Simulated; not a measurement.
Rock-salt BaSe, treated with r²SCAN+rVV10 (plane waves, PAW).

Settings: plane-wave cutoff 560 eV, 10×10×10 k mesh, Fermi–Dirac smearing 0.01 eV, scalar-relativistic PAW data made under PBE.

The volume scan:

```json
[
 {"V (Å³/atom)": "33.910", "E − E_lowest (meV/atom)": "18.44", "P (GPa)": "2.886"},
 {"V (Å³/atom)": "34.632", "E − E_lowest (meV/atom)": "7.89", "P (GPa)": "1.818"},
 {"V (Å³/atom)": "35.353", "E − E_lowest (meV/atom)": "1.90", "P (GPa)": "0.859"},
 {"V (Å³/atom)": "36.075", "E − E_lowest (meV/atom)": "0.00", "P (GPa)": "0.000"},
 {"V (Å³/atom)": "36.796", "E − E_lowest (meV/atom)": "1.77", "P (GPa)": "-0.771"},
 {"V (Å³/atom)": "37.518", "E − E_lowest (meV/atom)": "6.82", "P (GPa)": "-1.462"},
 {"V (Å³/atom)": "38.239", "E − E_lowest (meV/atom)": "14.83", "P (GPa)": "-2.083"}
]
```

### Question
Estimate the bulk modulus from the pressures at 35.353 and 36.796 Å³/atom, and compare it with a fit to all energies.

### Answer
B = −V dP/dV. Between V = 35.353 and 36.796 Å³/atom, dP/dV = (-0.771 − (0.859))/(36.796 − 35.353) = -1.13 GPa per Å³/atom; at the midpoint 36.075 Å³/atom this gives B ≈ 40.7 GPa. The third-order Birch–Murnaghan fit gives V0 = 36.075 Å³/atom, B0 = 40.7 GPa, B′ = 4.4, which lies within 1 % of that estimate.

Measured, for comparison: equilibrium volume per atom 35.85 Å³/atom (room temperature, not corrected to a static lattice; as tabulated in Lucero et al. (2012), arXiv:1111.4515). Computed (rounded) less measured: equilibrium volume per atom +0.6 %.

Spin–orbit coupling is not included.
